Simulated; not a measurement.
ZrN (rock salt, space group No. 225), the unnamed program at the LDA level (PAW), all energies at zero smearing, with the estimated change up to a 700 eV cutoff added, with one set of potentials and settings (totals compare only within such a set). Cell of 2 atoms (1 N, 1 Zr): -4455.349 eV.

```tsv
element	reference phase	E (eV/atom)
N	P4_2/mnm, 4 atoms in the cell	-373.6497
Zr	P6/mmm, 3 atoms in the cell	-4077.4793
```

Formation energy per atom, worked out: (-4455.349 − 1×(-373.6497) − 1×(-4077.4793))/2 = -2.110 eV/atom (-204 kJ per mol of atoms), at 0 K, without zero-point energy or fitted corrections.

Measured, for comparison: ΔH_f (eV/atom) -1.89 [room temperature; 298 K; as given in Rico Friedrich, Stefano Curtarolo, The Journal of Chemical Physics (2024), arXiv:2310.18187] against -2.11. The calculation is for a static lattice.

Space group Fm-3m (rock salt). The cell was relaxed with LDA under the symmetry of its start; of distortions, only those at the zone centre were tested. No spin polarisation was allowed. The references are the lowest solids computed at this level, not always the standard phases (solids in place of the gases).

Potentials: the later of the program's two PAW sets.
